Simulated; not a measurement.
Be$_{2}$C (fluorite or antifluorite type, Fm-3m), DFT-PBEsol with PAW potentials, all energies at zero smearing, with the estimated change up to a 700 eV cutoff added, with one set of potentials and settings (totals compare only within such a set). Cell of 3 atoms (2 Be, 1 C): -428.176 eV.

```
element                reference phase  E (eV/atom)
-------  -----------------------------  -----------
Be       P6_3/mmc, 2 atoms in the cell     -90.3485
C        P6_3/mmc, 4 atoms in the cell    -246.6953
```

Formation energy per atom, worked out: (-428.176 − 2×(-90.3485) − 1×(-246.6953))/3 = -0.261 eV/atom (-25 kJ per mol of atoms), at 0 K, without zero-point energy or fitted corrections.

Measured, for comparison: ΔH_f (eV/atom) -0.31 [room temperature; 298 K; sources disagree; as given in Amanda Wang, Ryan Kingsbury, Matthew McDermott et al., Scientific Reports (2021), doi:10.1038/s41598-021-94550-5] against -0.26. The calculation is for a static lattice.

Symmetry was held in the PBEsol relaxation. The references are the lowest solids computed at this level, not always the standard phases.

Potentials: the earlier of the program's two PAW sets. The files were generated under PBE; for other functionals the program regenerates the frozen cores, and for LDA and PBEsol the local potential too.
